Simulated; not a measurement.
C interstitial in SiGe

The calculation used an electronic-structure code, DFT PBE, scalar-relativistic, plane waves, PAW. Settings: 420 eV cutoff, 2×2×2 k-mesh, shifted by half a step, Gaussian smearing of 0.02 eV, collinear spin in charge +1, +3 alone.

Host crystal, relaxed:

```
Si Ge
1.0
     3.94297    0.00000    0.00000
    -1.97148    3.41471    0.00000
     0.00000    0.00000    6.50999
Si Ge
2 2
Direct
  0.66667 0.33333 0.87464
  0.33333 0.66667 0.37464
  0.66667 0.33333 0.50036
  0.33333 0.66667 0.00036
```

Supercell of 48 atoms, rows in host cell vectors: 0 -2 -1; -2 0 -1; 2 2 -1. Atoms relax at the host's cell, keeping the symmetry that the supercell leaves at the site. The cell is small, so energies carry finite-size errors of tenths of an eV. The host's Kohn–Sham gap is 0.38 eV. Atoms are taken from and returned to the elements' standard states. Charged cells are corrected for image charges with the computed static dielectric tensor (mean 14.5) and aligned with the host's potential at far atoms (alignment terms reach 0.31 eV; the program doubts the alignment in some charges, where it is up to 0.31 eV). No band-filling term is added, and the Fermi level counts from the host's valence band top.

Starting moments were lost in some runs.

Defect: C interstitial at (0.000, 0.000, 0.179) of the host cell.

Problem. What is the formation energy of the neutral defect?

Solution. 4.75 eV.

Problem. Does the neutral defect carry a moment, and how do its surroundings relax?

Solution. The neutral run had no spin polarisation, so a moment wasn't tested. The nearest neighbours before are 3 Ge at 2.56 Å, 3 Si at 2.61 Å, 3 Si at 3.02 Å; after relaxation the atoms near the site are 3 Si at 1.99 Å, 3 Ge at 2.56 Å; the largest move is 1.60 Å.

Problem. Charges +3, +2, +1, 0 were computed. Which is stable where in the gap?

Solution. Among the charges computed the stable one is 0 at the valence band top and stays so across the gap. In charge +3, +2, +1 the extra carrier would gain by moving to a band edge of the host, so it isn't bound in the gap. In charge +3, +1 the cell has partly filled bands: a level of the defect may be part filled, the carrier may sit in the host's bands, or levels may cross between the k points, so transitions that involve it are doubtful. Other sites of the defect weren't tried. Levels between neighbouring charges: (+3/+2) -0.86 eV, (+2/+1) -0.50 eV, (+1/0) -0.43 eV.

Run times: 8 of the runs behind this (inputs of 2 to 49 atoms) needed 1.4 s to 10 min of wall time each (median 3.4 min), on 1 to 4 threads of Arm Neoverse V1 or Arm Neoverse V2 (where recorded). Of these: PBE single point (48 atoms), 23 s on 4 threads; PBE relaxation (4 runs, 49 atoms), 6.5 to 10 min each on 4 threads. Launch command of the longest: `dft run input.yaml --threads 4 --pin off --max-ram 6144MiB --backend cpu --events-out ev --progress --plain --runs-dir out`. Each time covers all that its run computed. Some machines were shared, so the times are rough. The program was a development build.
